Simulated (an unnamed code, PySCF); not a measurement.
For cubic BN, LDA (PAW; the unnamed code) gives:

```
Property                   Value
------------------  ------------
lattice constant a       3.581 Å
bulk modulus B0          403 GPa
cohesive energy     8.05 eV/atom
```

Problem. What does CCSD (local natural orbitals, GTH pseudopotentials with an all-electron correction, Gaussian basis; PySCF) give for the same quantities?

Solution. 
- lattice constant a: 3.595 Å, uncertain by about 0.02 Å (0.4 % larger, which is within the uncertainty)
- bulk modulus: 400 GPa, uncertain by about 12 GPa (0.7 % lower, which is within the uncertainty)
- cohesive energy: 6.80 eV/atom, uncertain by about 0.12 eV/atom (decreases by 1.25 eV/atom, a clear change)

For comparison: lattice constant a 3.593 Å (measured, corrected for zero-point motion; as tabulated in Goldzak et al. (2022), arXiv:2208.04865); bulk modulus 410 GPa (measured, 0 K value with the zero-point phonon effect removed, our sources range from 388 to 410; as tabulated in Mejia-Rodriguez and Trickey (2018), arXiv:1807.09216); cohesive energy 6.76 eV/atom (measured, static lattice: zero-point vibration energy added; as tabulated in Mejia-Rodriguez and Trickey (2018), arXiv:1807.09216).

Changes are worked out from the printed values.

Unless a cell is named, each level is at its own relaxed cell (LDA 5.74, CCSD 5.81 Å³/atom).

The unnamed code's density-functional and Hartree–Fock values are scalar-relativistic unless marked +SOC, with PAW data made under PBE.
